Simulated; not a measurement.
CsPbBr3 (cubic perovskite, Pm-3m) is relaxed with plane-wave PAW PBE. What lattice parameters of the conventional cell result?

a = 5.999 Å.

Is it a metal or does it have a gap at this level?

A gap of 1.78 eV, direct.

Measured, for comparison: a (Å) 5.874 [high temperature; as given in Roberto L. Moreira, Anderson Dias, Journal of Physics and Chemistry of Solids (2007), arXiv:cond-mat/0703451] against 5.999. The calculation is for a static lattice.

This is a known high-temperature phase of the composition, computed here at zero pressure and temperature. The cell was relaxed with PBE under the symmetry of its start; of distortions, only those at the zone centre were tested. Scalar-relativistic: spin–orbit coupling is off unless named, which matters more the heavier the elements.

Potentials: the later of the program's two PAW sets.
